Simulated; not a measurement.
InSb:
```cif
data_In4Sb4
_chemical_formula_sum 'In4 Sb4'
_space_group_name_H-M_alt 'F-43m'
_space_group_IT_number 216
_space_group_name_Hall 'F -4 2 3'
_cell_length_a 6.55740
_cell_length_b 6.55740
_cell_length_c 6.55740
_cell_angle_alpha 90.000
_cell_angle_beta 90.000
_cell_angle_gamma 90.000
loop_
_atom_site_label
_atom_site_type_symbol
_atom_site_symmetry_multiplicity
_atom_site_Wyckoff_symbol
_atom_site_fract_x
_atom_site_fract_y
_atom_site_fract_z
_atom_site_occupancy
In1 In 4 a 0.00000 0.00000 0.00000 1
Sb1 Sb 4 c 0.25000 0.25000 0.25000 1
```
(The calculation used a cell of 2 atoms; values per cell refer to that cell.)

Relaxed with r²SCAN.

Decompose the optical modes at the zone centre into irreducible representations, and say which are infrared and Raman allowed.

Point group -43m: Γ_opt = T2. Infrared: T2. Raman: T2.

Assign frequencies (DFPT, plane-wave PAW r²SCAN).

T2 174 cm⁻¹.

The r²SCAN relaxation kept the symmetry of its start. The measured gap is 0.26 eV (E0, Γ; static lattice; as given in arXiv:2302.06325), which this level misses. As this level gives no gap, phonon frequencies hold no LO–TO term and depend on the k-mesh and smearing (Fermi–Dirac, 0.1 eV here). Spin–orbit coupling is left out wherever it is not named.

Potentials: the earlier of the program's two PAW sets. The files were generated under PBE; for other functionals the program regenerates the frozen cores, and for LDA and PBEsol the local potential too.
